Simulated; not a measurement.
Results of PBE (plane waves, PAW) for rock-salt TiN.

Numerical settings: plane-wave cutoff 520 eV, 22×22×22 k mesh, Fermi–Dirac smearing 0.05 eV, no spin polarisation, scalar-relativistic PAW data made under PBE.

Pressure at four volumes; x = ln(V/9.575 Å³). One pressure is withheld.

| V (Å³/atom) | x | P (GPa) |
|---|---|---|
| 9.000 | -0.0619 | 19.56 |
| 9.575 | 0.0000 | 0.00 |
| 9.958 | 0.0392 | -9.99 |
| 10.149 | 0.0582 | ? |

Q: Pass a parabola P(x) through the three rows shown, estimate the bulk modulus and its pressure derivative near zero pressure, and predict the withheld pressure.

A: Slopes between the rows: (0.00 − (19.56))/(0.0000 − (-0.0619)) = -315.99 and (-9.99 − (0.00))/(0.0392 − (0.0000)) = -254.85 GPa. Their difference over the span 0.1011 is c = 61.14/0.1011 = 604.7 GPa, so P(x) = 19.56 + (-315.99)(x − (-0.0619)) + 604.7 (x − (-0.0619))(x − (0.0000)). At the middle row B = −dP/dx = −[-315.99 + 604.7 × 0.0619] = 278.6 GPa, and B′ = dB/dP = 2c/B = 4.3. At x = 0.0582 the parabola gives -14.16 GPa; the run gives -14.25 GPa. The Birch–Murnaghan fit to the energies at all volumes has B0 = 277 GPa and B′ = 4.3.

Measured, for comparison: bulk modulus 288 GPa (temperature not stated, no zero-point or thermal correction; as tabulated in Krasnenko and Brik (2013), arXiv:1306.3139). Computed (rounded) less measured: bulk modulus -4 %.

The program is a quantum-chemistry and plane-wave code.
